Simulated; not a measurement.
# AlH₃F (doublet): HSE06, B2PLYP, RPA-PBE over a scan of the distance Al1–H4 along a hydrogen transfer, cc-pVDZ

How well do these functionals follow the top wave-function level for AlH₃F (doublet) over a scan of the distance Al1–H4 along a hydrogen transfer?

Method: cc-pVDZ, all electrons in the functionals, frozen cores in the correlation of double hybrids and RPA; program: unnamed code, Gaussian basis.

The runs, in order: HSE06, B2PLYP, RPA-PBE, at 1.475 Å; 1.586 Å; 1.632 Å; 1.677 Å; 1.723 Å; 1.769 Å; 1.815 Å; 1.860 Å; 1.906 Å.

19 further runs of the same task are left out: 9 for a known fault of the program, 8 that didn't finish, 2 set aside as unsound or not needed.

## (1) What is computed

The geometry derives from fragments relaxed apart (PBE0/def2-TZVP) and kept rigid, so it is no stationary point. A hydrogen atom is moved between rigid fragments.

5 atoms, charge 0, spin multiplicity 2.

Atoms are counted from 1 here; the program's logs count them from 0.

Bond lengths: Al1–H2 1.586 Å, Al1–H3 1.586 Å, Al1–H4 1.586 Å. Angles: H2–Al1–H3 120.0°, H2–Al1–H4 120.0°, H3–Al1–H4 120.0°.

No dispersion term is added. HSE06 is the plane-wave form.

The geometry shown and the zero of energy belong to the point 1.586 Å. The yardstick, UCCSDT(Q), and other wave-function levels (R restricted, U unrestricted, valence and pair active spaces) come from earlier runs.

## (2) HSE06, 1.475 Å

Contents of in.yaml:

```yaml
crystal:
  periodic: [false, false, false]
  atoms:
    - {symbol: Al, position_ang: [-1.085586, 0.000000, 0.000000]}
    - {symbol: H, position_ang: [-1.878510, 1.373384, 0.000000]}
    - {symbol: H, position_ang: [-1.878510, -1.373384, 0.000000]}
    - {symbol: H, position_ang: [0.389414, 0.000000, 0.000000]}
    - {symbol: F, position_ang: [1.720414, 0.000000, 0.000000]}
basis:
  gaussian: {orbitals: cc-pVDZ}
magnetization: {spin_polarized: true, initial_magnetization: 1}
hamiltonian: {xc: {name: HSE06}}
```

The run is started by

```
$ dft run in.yaml --threads 1 --pin off --events-out ev --progress --plain --max-ram 2393MiB
```

The program printed (excerpt; [...] marks lines left out):

```text
Functional definition: HSE06
  name "HSE06"
  cite "Heyd, Scuseria & Ernzerhof, J. Chem. Phys. 118, 8207 (2003) doi:10.1063/1.1564060"
  cite "Krukau, Vydrov, Izmaylov & Scuseria, J. Chem. Phys. 125, 224106 (2006) doi:10.1063/1.2404663"
  cite "Heyd & Scuseria, J. Chem. Phys. 120, 7274 (2004) doi:10.1063/1.1668634"
  cite "Ernzerhof & Perdew, J. Chem. Phys. 109, 3313 (1998) doi:10.1063/1.476928"
  cite "Perdew, Burke & Ernzerhof, Phys. Rev. Lett. 77, 3865 (1996) doi:10.1103/PhysRevLett.77.3865"
  parent pbe
[...]
  # The whole range is PBE's own exchange, as in plane waves. The composition of these papers is wPBEh.
[...]
435 factors; integrals over basis functions are off by at most 1.1e-3 eV
50 factors; integrals over basis functions are off by at most 1.7e-6 eV
[...]
mean field -9353.04632623 eV, -343.7181127665 hartree, gradient 4.8e-5 eV, S^2 0.754894; 0 other end points of the search recorded, 0 dependent functions left out
reference -9353.04636491 eV, -343.7181141879 hartree; 13, 12 occupied and 34, 35 virtual orbitals, 435 factors
Total energy: -9353.04636491 eV, -343.7181141879 hartree
```

It took 1.8 s on 1 thread of Arm Neoverse V1, shared host.

From the report: ⟨S²⟩ of the determinant 0.755 (pure doublet: 0.75).

## (3) HSE06, 1.586 Å

Contents of in.yaml:

```yaml
crystal:
  periodic: [false, false, false]
  atoms:
    - {symbol: Al, position_ang: [-1.087866, 0.000000, 0.000000]}
    - {symbol: H, position_ang: [-1.880790, 1.373384, 0.000000]}
    - {symbol: H, position_ang: [-1.880790, -1.373384, 0.000000]}
    - {symbol: H, position_ang: [0.497982, 0.000000, 0.000000]}
    - {symbol: F, position_ang: [1.718134, 0.000000, 0.000000]}
basis:
  gaussian: {orbitals: cc-pVDZ}
magnetization: {spin_polarized: true, initial_magnetization: 1}
hamiltonian: {xc: {name: HSE06}}
```

Launched as before.

The program printed (excerpt; [...] marks lines left out):

```text
Functional definition: HSE06
  name "HSE06"
  cite "Heyd, Scuseria & Ernzerhof, J. Chem. Phys. 118, 8207 (2003) doi:10.1063/1.1564060"
  cite "Krukau, Vydrov, Izmaylov & Scuseria, J. Chem. Phys. 125, 224106 (2006) doi:10.1063/1.2404663"
  cite "Heyd & Scuseria, J. Chem. Phys. 120, 7274 (2004) doi:10.1063/1.1668634"
  cite "Ernzerhof & Perdew, J. Chem. Phys. 109, 3313 (1998) doi:10.1063/1.476928"
[...]
435 factors; integrals over basis functions are off by at most 1.4e-3 eV
50 factors; integrals over basis functions are off by at most 1.7e-6 eV
[...]
mean field -9353.46786302 eV, -343.7336039578 hartree, gradient 3.2e-5 eV, S^2 0.754742; 0 other end points of the search recorded, 0 dependent functions left out
reference -9353.46790235 eV, -343.7336054030 hartree; 13, 12 occupied and 34, 35 virtual orbitals, 435 factors
Total energy: -9353.46790235 eV, -343.7336054030 hartree
```

Run time: 1.7 s. Hardware: 1 thread of Arm Neoverse V1, shared host.

From the report: ⟨S²⟩ of the determinant 0.755 (pure doublet: 0.75).

## (4) HSE06, 1.632 Å

Contents of in.yaml:

```yaml
crystal:
  periodic: [false, false, false]
  atoms:
    - {symbol: Al, position_ang: [-1.088815, 0.000000, 0.000000]}
    - {symbol: H, position_ang: [-1.881739, 1.373384, 0.000000]}
    - {symbol: H, position_ang: [-1.881739, -1.373384, 0.000000]}
    - {symbol: H, position_ang: [0.543185, 0.000000, 0.000000]}
    - {symbol: F, position_ang: [1.717185, 0.000000, 0.000000]}
basis:
  gaussian: {orbitals: cc-pVDZ}
magnetization: {spin_polarized: true, initial_magnetization: 1}
hamiltonian: {xc: {name: HSE06}}
```

Launched as before.

The program printed (excerpt; [...] marks lines left out):

```text
Functional definition: HSE06
  name "HSE06"
  cite "Heyd, Scuseria & Ernzerhof, J. Chem. Phys. 118, 8207 (2003) doi:10.1063/1.1564060"
  cite "Krukau, Vydrov, Izmaylov & Scuseria, J. Chem. Phys. 125, 224106 (2006) doi:10.1063/1.2404663"
  cite "Heyd & Scuseria, J. Chem. Phys. 120, 7274 (2004) doi:10.1063/1.1668634"
  cite "Ernzerhof & Perdew, J. Chem. Phys. 109, 3313 (1998) doi:10.1063/1.476928"
[...]
435 factors; integrals over basis functions are off by at most 1.6e-3 eV
50 factors; integrals over basis functions are off by at most 1.7e-6 eV
[...]
mean field -9353.62785516 eV, -343.7394835604 hartree, gradient 4.1e-5 eV, S^2 0.754328; 0 other end points of the search recorded, 0 dependent functions left out
reference -9353.62789485 eV, -343.7394850191 hartree; 13, 12 occupied and 34, 35 virtual orbitals, 435 factors
Total energy: -9353.62789485 eV, -343.7394850191 hartree
```

Run time: 1.7 s. Hardware: 1 thread of Arm Neoverse V1, shared host.

From the report: ⟨S²⟩ of the determinant 0.754 (pure doublet: 0.75).

From 1.586 Å: -0.160 eV.

## (5) HSE06, 1.677 Å

Contents of in.yaml:

```yaml
crystal:
  periodic: [false, false, false]
  atoms:
    - {symbol: Al, position_ang: [-1.089741, 0.000000, 0.000000]}
    - {symbol: H, position_ang: [-1.882664, 1.373384, 0.000000]}
    - {symbol: H, position_ang: [-1.882664, -1.373384, 0.000000]}
    - {symbol: H, position_ang: [0.587259, 0.000000, 0.000000]}
    - {symbol: F, position_ang: [1.716259, 0.000000, 0.000000]}
basis:
  gaussian: {orbitals: cc-pVDZ}
magnetization: {spin_polarized: true, initial_magnetization: 1}
hamiltonian: {xc: {name: HSE06}}
```

Same command.

The program printed (excerpt; [...] marks lines left out):

```text
Functional definition: HSE06
  name "HSE06"
  cite "Heyd, Scuseria & Ernzerhof, J. Chem. Phys. 118, 8207 (2003) doi:10.1063/1.1564060"
  cite "Krukau, Vydrov, Izmaylov & Scuseria, J. Chem. Phys. 125, 224106 (2006) doi:10.1063/1.2404663"
  cite "Heyd & Scuseria, J. Chem. Phys. 120, 7274 (2004) doi:10.1063/1.1668634"
  cite "Ernzerhof & Perdew, J. Chem. Phys. 109, 3313 (1998) doi:10.1063/1.476928"
[...]
436 factors; integrals over basis functions are off by at most 1.8e-3 eV
50 factors; integrals over basis functions are off by at most 1.7e-6 eV
[...]
mean field -9353.77866800 eV, -343.7450258302 hartree, gradient 3.2e-5 eV, S^2 0.753799; 0 other end points of the search recorded, 0 dependent functions left out
reference -9353.77870810 eV, -343.7450273038 hartree; 13, 12 occupied and 34, 35 virtual orbitals, 436 factors
Total energy: -9353.77870810 eV, -343.7450273038 hartree
```

Wall time 1.7 s (1 thread of Arm Neoverse V1, shared host).

From the report: ⟨S²⟩ of the determinant 0.754 (pure doublet: 0.75).

From 1.586 Å: -0.311 eV.

## (6) HSE06, 1.723 Å

Contents of in.yaml:

```yaml
crystal:
  periodic: [false, false, false]
  atoms:
    - {symbol: Al, position_ang: [-1.090687, 0.000000, 0.000000]}
    - {symbol: H, position_ang: [-1.883611, 1.373384, 0.000000]}
    - {symbol: H, position_ang: [-1.883611, -1.373384, 0.000000]}
    - {symbol: H, position_ang: [0.632313, 0.000000, 0.000000]}
    - {symbol: F, position_ang: [1.715313, 0.000000, 0.000000]}
basis:
  gaussian: {orbitals: cc-pVDZ}
magnetization: {spin_polarized: true, initial_magnetization: 1}
hamiltonian: {xc: {name: HSE06}}
```

Same command.

The program printed (excerpt; [...] marks lines left out):

```text
Functional definition: HSE06
  name "HSE06"
  cite "Heyd, Scuseria & Ernzerhof, J. Chem. Phys. 118, 8207 (2003) doi:10.1063/1.1564060"
  cite "Krukau, Vydrov, Izmaylov & Scuseria, J. Chem. Phys. 125, 224106 (2006) doi:10.1063/1.2404663"
  cite "Heyd & Scuseria, J. Chem. Phys. 120, 7274 (2004) doi:10.1063/1.1668634"
  cite "Ernzerhof & Perdew, J. Chem. Phys. 109, 3313 (1998) doi:10.1063/1.476928"
[...]
437 factors; integrals over basis functions are off by at most 1.9e-3 eV
50 factors; integrals over basis functions are off by at most 1.7e-6 eV
[...]
mean field -9353.92413789 eV, -343.7503717498 hartree, gradient 7.6e-5 eV, S^2 0.753236; 0 other end points of the search recorded, 0 dependent functions left out
reference -9353.92417842 eV, -343.7503732395 hartree; 13, 12 occupied and 34, 35 virtual orbitals, 437 factors
Total energy: -9353.92417842 eV, -343.7503732395 hartree
```

Run time: 1.8 s. Hardware: 1 thread of Arm Neoverse V1, shared host.

From the report: ⟨S²⟩ of the determinant 0.753 (pure doublet: 0.75).

From 1.586 Å: -0.456 eV.

## (7) HSE06, 1.769 Å

Contents of in.yaml:

```yaml
crystal:
  periodic: [false, false, false]
  atoms:
    - {symbol: Al, position_ang: [-1.091633, 0.000000, 0.000000]}
    - {symbol: H, position_ang: [-1.884557, 1.373384, 0.000000]}
    - {symbol: H, position_ang: [-1.884557, -1.373384, 0.000000]}
    - {symbol: H, position_ang: [0.677367, 0.000000, 0.000000]}
    - {symbol: F, position_ang: [1.714367, 0.000000, 0.000000]}
basis:
  gaussian: {orbitals: cc-pVDZ}
magnetization: {spin_polarized: true, initial_magnetization: 1}
hamiltonian: {xc: {name: HSE06}}
```

The command is unchanged.

The program printed (excerpt; [...] marks lines left out):

```text
Functional definition: HSE06
  name "HSE06"
  cite "Heyd, Scuseria & Ernzerhof, J. Chem. Phys. 118, 8207 (2003) doi:10.1063/1.1564060"
  cite "Krukau, Vydrov, Izmaylov & Scuseria, J. Chem. Phys. 125, 224106 (2006) doi:10.1063/1.2404663"
  cite "Heyd & Scuseria, J. Chem. Phys. 120, 7274 (2004) doi:10.1063/1.1668634"
  cite "Ernzerhof & Perdew, J. Chem. Phys. 109, 3313 (1998) doi:10.1063/1.476928"
[...]
437 factors; integrals over basis functions are off by at most 1.9e-3 eV
50 factors; integrals over basis functions are off by at most 1.7e-6 eV
[...]
mean field -9354.05195306 eV, -343.7550688708 hartree, gradient 6.1e-5 eV, S^2 0.752743; 0 other end points of the search recorded, 0 dependent functions left out
reference -9354.05199402 eV, -343.7550703762 hartree; 13, 12 occupied and 34, 35 virtual orbitals, 437 factors
Total energy: -9354.05199402 eV, -343.7550703762 hartree
```

Wall time 1.7 s (1 thread of Arm Neoverse V1, shared host).

From the report: ⟨S²⟩ of the determinant 0.753 (pure doublet: 0.75).

From 1.586 Å: -0.584 eV.

## (8) HSE06, 1.815 Å

Contents of in.yaml:

```yaml
crystal:
  periodic: [false, false, false]
  atoms:
    - {symbol: Al, position_ang: [-1.092579, 0.000000, 0.000000]}
    - {symbol: H, position_ang: [-1.885503, 1.373384, 0.000000]}
    - {symbol: H, position_ang: [-1.885503, -1.373384, 0.000000]}
    - {symbol: H, position_ang: [0.722421, 0.000000, 0.000000]}
    - {symbol: F, position_ang: [1.713421, 0.000000, 0.000000]}
basis:
  gaussian: {orbitals: cc-pVDZ}
magnetization: {spin_polarized: true, initial_magnetization: 1}
hamiltonian: {xc: {name: HSE06}}
```

The command is unchanged.

The program printed (excerpt; [...] marks lines left out):

```text
Functional definition: HSE06
  name "HSE06"
  cite "Heyd, Scuseria & Ernzerhof, J. Chem. Phys. 118, 8207 (2003) doi:10.1063/1.1564060"
  cite "Krukau, Vydrov, Izmaylov & Scuseria, J. Chem. Phys. 125, 224106 (2006) doi:10.1063/1.2404663"
  cite "Heyd & Scuseria, J. Chem. Phys. 120, 7274 (2004) doi:10.1063/1.1668634"
  cite "Ernzerhof & Perdew, J. Chem. Phys. 109, 3313 (1998) doi:10.1063/1.476928"
[...]
437 factors; integrals over basis functions are off by at most 1.8e-3 eV
50 factors; integrals over basis functions are off by at most 1.7e-6 eV
[...]
mean field -9354.14687063 eV, -343.7585570270 hartree, gradient 4.9e-5 eV, S^2 0.752367; 0 other end points of the search recorded, 0 dependent functions left out
reference -9354.14691199 eV, -343.7585585470 hartree; 13, 12 occupied and 34, 35 virtual orbitals, 437 factors
Total energy: -9354.14691199 eV, -343.7585585470 hartree
```

Run time: 1.7 s. Hardware: 1 thread of Arm Neoverse V1, shared host.

From the report: ⟨S²⟩ of the determinant 0.752 (pure doublet: 0.75).

From 1.586 Å: -0.679 eV.

## (9) HSE06, 1.860 Å

Contents of in.yaml:

```yaml
crystal:
  periodic: [false, false, false]
  atoms:
    - {symbol: Al, position_ang: [-1.093505, 0.000000, 0.000000]}
    - {symbol: H, position_ang: [-1.886428, 1.373384, 0.000000]}
    - {symbol: H, position_ang: [-1.886428, -1.373384, 0.000000]}
    - {symbol: H, position_ang: [0.766495, 0.000000, 0.000000]}
    - {symbol: F, position_ang: [1.712495, 0.000000, 0.000000]}
basis:
  gaussian: {orbitals: cc-pVDZ}
magnetization: {spin_polarized: true, initial_magnetization: 1}
hamiltonian: {xc: {name: HSE06}}
```

Same command.

The program printed (excerpt; [...] marks lines left out):

```text
Functional definition: HSE06
  name "HSE06"
  cite "Heyd, Scuseria & Ernzerhof, J. Chem. Phys. 118, 8207 (2003) doi:10.1063/1.1564060"
  cite "Krukau, Vydrov, Izmaylov & Scuseria, J. Chem. Phys. 125, 224106 (2006) doi:10.1063/1.2404663"
  cite "Heyd & Scuseria, J. Chem. Phys. 120, 7274 (2004) doi:10.1063/1.1668634"
  cite "Ernzerhof & Perdew, J. Chem. Phys. 109, 3313 (1998) doi:10.1063/1.476928"
[...]
437 factors; integrals over basis functions are off by at most 1.6e-3 eV
50 factors; integrals over basis functions are off by at most 1.7e-6 eV
[...]
mean field -9354.18600316 eV, -343.7599951212 hartree, gradient 4.2e-5 eV, S^2 0.752113; 0 other end points of the search recorded, 0 dependent functions left out
reference -9354.18604486 eV, -343.7599966535 hartree; 13, 12 occupied and 34, 35 virtual orbitals, 437 factors
Total energy: -9354.18604486 eV, -343.7599966535 hartree
```

Wall time 1.8 s (1 thread of Arm Neoverse V1, shared host).

From the report: ⟨S²⟩ of the determinant 0.752 (pure doublet: 0.75).

From 1.586 Å: -0.718 eV.

## (10) HSE06, 1.906 Å

Contents of in.yaml:

```yaml
crystal:
  periodic: [false, false, false]
  atoms:
    - {symbol: Al, position_ang: [-1.094451, 0.000000, 0.000000]}
    - {symbol: H, position_ang: [-1.887375, 1.373384, 0.000000]}
    - {symbol: H, position_ang: [-1.887375, -1.373384, 0.000000]}
    - {symbol: H, position_ang: [0.811549, 0.000000, 0.000000]}
    - {symbol: F, position_ang: [1.711549, 0.000000, 0.000000]}
basis:
  gaussian: {orbitals: cc-pVDZ}
magnetization: {spin_polarized: true, initial_magnetization: 1}
hamiltonian: {xc: {name: HSE06}}
```

The command is unchanged.

The program printed (excerpt; [...] marks lines left out):

```text
Functional definition: HSE06
  name "HSE06"
  cite "Heyd, Scuseria & Ernzerhof, J. Chem. Phys. 118, 8207 (2003) doi:10.1063/1.1564060"
  cite "Krukau, Vydrov, Izmaylov & Scuseria, J. Chem. Phys. 125, 224106 (2006) doi:10.1063/1.2404663"
  cite "Heyd & Scuseria, J. Chem. Phys. 120, 7274 (2004) doi:10.1063/1.1668634"
  cite "Ernzerhof & Perdew, J. Chem. Phys. 109, 3313 (1998) doi:10.1063/1.476928"
[...]
437 factors; integrals over basis functions are off by at most 1.3e-3 eV
50 factors; integrals over basis functions are off by at most 1.7e-6 eV
[...]
mean field -9354.13943370 eV, -343.7582837251 hartree, gradient 3.8e-5 eV, S^2 0.751948; 0 other end points of the search recorded, 0 dependent functions left out
reference -9354.13947568 eV, -343.7582852678 hartree; 13, 12 occupied and 34, 35 virtual orbitals, 437 factors
Total energy: -9354.13947568 eV, -343.7582852678 hartree
```

Run time: 1.8 s. Hardware: 1 thread of Arm Neoverse V1, shared host.

From the report: ⟨S²⟩ of the determinant 0.752 (pure doublet: 0.75).

From 1.586 Å: -0.672 eV.

(Continued in part 2 of 3.)
